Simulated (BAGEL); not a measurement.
# HF/cc-pVDZ (density fitting with cc-pvqz-jkfit) run of C4H6 (1-butyne)

Aim: the energy change on altering one bond length of C4H6 (1-butyne) at HF/cc-pVDZ (density fitting with cc-pvqz-jkfit), from 2 runs. 

The results are computed with BAGEL 1.2.2.

**Experimental background.**

From NIST CCCBDB, for the gas: dipole moment 0.78 D.

The runs below are set against these values where they give the same quantity.

## (1) The molecule

The species is C4H6 (10 atoms), meant as a singlet with charge 0. As SMILES, `C#CCC`. The shape is that of a PBE0-D4/def2-TZVP optimisation.

Bond lengths: C1–C2 1.201 Å, C2–C3 1.453 Å, C3–C4 1.526 Å, C1–H5 1.064 Å, C3–H6 1.095 Å, C3–H7 1.095 Å, C4–H8 1.092 Å, C4–H9 1.091 Å, C4–H10 1.091 Å. Some angles: C1–C2–C3 178.8°, C2–C3–C4 112.8°, C2–C1–H5 179.7°, C2–C3–H6 108.8°, C2–C3–H7 108.8°, C4–C3–H6 110.0°, C4–C3–H7 110.0°, C3–C4–H8 110.4°, C3–C4–H9 110.8°, C3–C4–H10 110.8°.

## (2) The energy at HF/cc-pVDZ (density fitting with cc-pvqz-jkfit)

The input, job.json:

```json
{ "bagel" : [

{
  "title" : "molecule",
  "basis" : "cc-pvdz.json",
  "df_basis" : "cc-pvqz-jkfit",
  "angstrom" : "true",
  "geometry" : [
    { "atom" : "C", "xyz" : [   -0.710750,    1.680210,   -1.381330 ] },
    { "atom" : "C", "xyz" : [   -0.058400,    0.889370,   -0.756470 ] },
    { "atom" : "C", "xyz" : [    0.705410,   -0.079680,    0.011620 ] },
    { "atom" : "C", "xyz" : [   -0.176980,   -0.989860,    0.861700 ] },
    { "atom" : "H", "xyz" : [   -1.283760,    2.383410,   -1.937480 ] },
    { "atom" : "H", "xyz" : [    1.308110,   -0.680710,   -0.677310 ] },
    { "atom" : "H", "xyz" : [    1.415170,    0.455960,    0.650710 ] },
    { "atom" : "H", "xyz" : [    0.435830,   -1.700320,    1.420050 ] },
    { "atom" : "H", "xyz" : [   -0.763300,   -0.406590,    1.573470 ] },
    { "atom" : "H", "xyz" : [   -0.871330,   -1.551790,    0.235040 ] }
  ]
},
{ "title" : "hf" },
{ "title" : "print", "file" : "orbitals.molden", "orbitals" : "true" }

]}
```

The basis set cc-pVDZ is read from a file made from the Basis Set Exchange's data (not shown).

Launch:

```sh
$ BAGEL_NUM_THREADS=1 BAGEL job.json > job.out
```

What it wrote:

```text
* using 1 threads per process

  ===============================================================
  ===============================================================

  *** Geometry ***

  { "atom" : "C", "xyz" : [     -1.343123,      3.175137,     -2.610335 ] },
  { "atom" : "C", "xyz" : [     -0.110360,      1.680666,     -1.429521 ] },
  { "atom" : "C", "xyz" : [      1.333032,     -0.150573,      0.021959 ] },
  { "atom" : "C", "xyz" : [     -0.334444,     -1.870564,      1.628377 ] },
  { "atom" : "H", "xyz" : [     -2.425955,      4.503992,     -3.661307 ] },
  { "atom" : "H", "xyz" : [      2.471970,     -1.286355,     -1.279930 ] },
  { "atom" : "H", "xyz" : [      2.674284,      0.861640,      1.229664 ] },
  { "atom" : "H", "xyz" : [      0.823599,     -3.213139,      2.683506 ] },
  { "atom" : "H", "xyz" : [     -1.442428,     -0.768344,      2.973427 ] },
  { "atom" : "H", "xyz" : [     -1.646575,     -2.932458,      0.444161 ] },

  Number of auxiliary basis functions:      730

  Since a DF basis is specified, we compute 2- and 3-index integrals:
    o Being stored without compression. Storage requirement is 0.043 GB

  Number of basis functions:       86
  Number of electrons      :       30

    * METHOD: MOLECULE                             1.52

  *** RHF ***

  === Nuclear Repulsion ===
   103.2099792519

      * DIIS with orbital gradients will be used.

  === RHF iteration (cc-pvdz.json) ===
      0       -154.77939860          0.01388860           0.17
      1       -154.89780317          0.00507041           0.16
      2       -154.91024062          0.00147949           0.16
      3       -154.91148098          0.00023540           0.18
      4       -154.91151246          0.00009686           0.17
      5       -154.91151743          0.00003117           0.17
      6       -154.91151815          0.00001371           0.16
      7       -154.91151837          0.00000505           0.16
      8       -154.91151843          0.00000241           0.17
      9       -154.91151844          0.00000069           0.16
     10       -154.91151844          0.00000016           0.16
     11       -154.91151844          0.00000008           0.16
     12       -154.91151844          0.00000002           0.16
     13       -154.91151844          0.00000001           0.16
    * SCF iteration converged.

    * Permanent dipole moment:
           (   -0.116030,     0.201664,    -0.163159) a.u.

    * METHOD: HF                                   2.70

    * METHOD: PRINT                                0.03

  ===============================================================
```

It took 4.8 s on 1 thread of Intel Xeon Platinum 8259CL at 2.50GHz (Skylake/Cascade Lake), shared host; peak memory 0.15 GiB.

## (3) The distorted shape

The input, input.json:

```json
{ "bagel": [

{
  "title": "molecule",
  "basis": "cc-pvdz.json",
  "df_basis": "cc-pvqz-jkfit",
  "angstrom": "true",
  "geometry": [
    { "atom": "C", "xyz": [      -1.201024,       2.248608,      -1.828034 ] },
    { "atom": "C", "xyz": [      -0.548674,       1.457768,      -1.203174 ] },
    { "atom": "C", "xyz": [       0.215136,       0.488718,      -0.435084 ] },
    { "atom": "C", "xyz": [      -0.667254,      -0.421462,       0.414996 ] },
    { "atom": "H", "xyz": [      -1.774034,       2.951808,      -2.384184 ] },
    { "atom": "H", "xyz": [       0.817836,      -0.112312,      -1.124014 ] },
    { "atom": "H", "xyz": [       0.924896,       1.024358,       0.204006 ] },
    { "atom": "H", "xyz": [       0.435830,      -1.700320,       1.420050 ] },
    { "atom": "H", "xyz": [      -1.253574,       0.161808,       1.126766 ] },
    { "atom": "H", "xyz": [      -1.361604,      -0.983392,      -0.211664 ] }
  ]
},

{ "title": "hf" },

{ "title": "print", "file": "orbitals.molden", "orbitals": "true" }

]}
```

The basis set cc-pVDZ is read from a file made from the Basis Set Exchange's data (not shown).

Launch:

```sh
$ BAGEL_NUM_THREADS=1 BAGEL input.json > input.out
```

What it wrote:

```text
* using 1 threads per process

  ===============================================================
  ===============================================================

  *** Geometry ***

  { "atom" : "C", "xyz" : [     -2.269606,      4.249253,     -3.454484 ] },
  { "atom" : "C", "xyz" : [     -1.036844,      2.754782,     -2.273669 ] },
  { "atom" : "C", "xyz" : [      0.406548,      0.923543,     -0.822190 ] },
  { "atom" : "C", "xyz" : [     -1.260927,     -0.796448,      0.784229 ] },
  { "atom" : "H", "xyz" : [     -3.352438,      5.578109,     -4.505455 ] },
  { "atom" : "H", "xyz" : [      1.545486,     -0.212239,     -2.124079 ] },
  { "atom" : "H", "xyz" : [      1.747800,      1.935756,      0.385515 ] },
  { "atom" : "H", "xyz" : [      0.823599,     -3.213139,      2.683506 ] },
  { "atom" : "H", "xyz" : [     -2.368912,      0.305773,      2.129279 ] },
  { "atom" : "H", "xyz" : [     -2.573059,     -1.858342,     -0.399987 ] },

  Number of auxiliary basis functions:      730

  Since a DF basis is specified, we compute 2- and 3-index integrals:
    o Being stored without compression. Storage requirement is 0.043 GB

  Number of basis functions:       86
  Number of electrons      :       30

    * METHOD: MOLECULE                             1.38

  *** RHF ***

  === Nuclear Repulsion ===
   101.0013685182

      * DIIS with orbital gradients will be used.

  === RHF iteration (cc-pvdz.json) ===
      0       -154.61776902          0.01408881           0.18
      1       -154.74437592          0.00683596           0.21
      2       -154.76726263          0.00198160           0.17
      3       -154.76983973          0.00065025           0.16
      4       -154.77010063          0.00018814           0.16
      5       -154.77012473          0.00006023           0.16
      6       -154.77012884          0.00002543           0.16
      7       -154.77012966          0.00000361           0.15
      8       -154.77012968          0.00000120           0.16
      9       -154.77012968          0.00000065           0.15
     10       -154.77012968          0.00000032           0.15
     11       -154.77012968          0.00000019           0.15
     12       -154.77012968          0.00000006           0.16
     13       -154.77012968          0.00000002           0.15
     14       -154.77012968          0.00000001           0.16
    * SCF iteration converged.

    * Permanent dipole moment:
           (    0.207498,    -0.314828,     0.252703) a.u.

    * METHOD: HF                                   2.79

    * METHOD: PRINT                                0.03

  ===============================================================
```

Run time: 4.8 s. Hardware: 1 thread of Intel Xeon Platinum 8259CL at 2.50GHz (Skylake/Cascade Lake), shared host; peak memory 0.15 GiB.

## (4) Results

Level: HF/cc-pVDZ (density fitting with cc-pvqz-jkfit).

```
                                                         quantity          value
                                        first shape: total energy  -154.91152 Eh
                                       first shape: dipole moment         0.72 D
                                         first shape: HOMO energy      -10.32 eV
                                         first shape: LUMO energy        4.78 eV
                                       first shape: HOMO–LUMO gap       15.10 eV
                                    distorted shape: total energy  -154.77013 Eh
                                   distorted shape: dipole moment         1.15 D
                                     distorted shape: HOMO energy      -10.11 eV
                                     distorted shape: LUMO energy        2.04 eV
                                   distorted shape: HOMO–LUMO gap       12.16 eV
energy change with the C4–H8 bond stretched from 1.092 to 1.965 Å       3.847 eV
```

What this shows: With the C4–H8 bond stretched from 1.092 to 1.965 Å the energy rises by 3.85 eV (89 kcal/mol). The first shape isn't relaxed at this level, so the change isn't measured from a minimum. A restricted reference can't describe the breaking bond well at this length. The measured dipole moment is 0.78 D (NIST CCCBDB); the computed value is 0.06 D (7 %) too low.
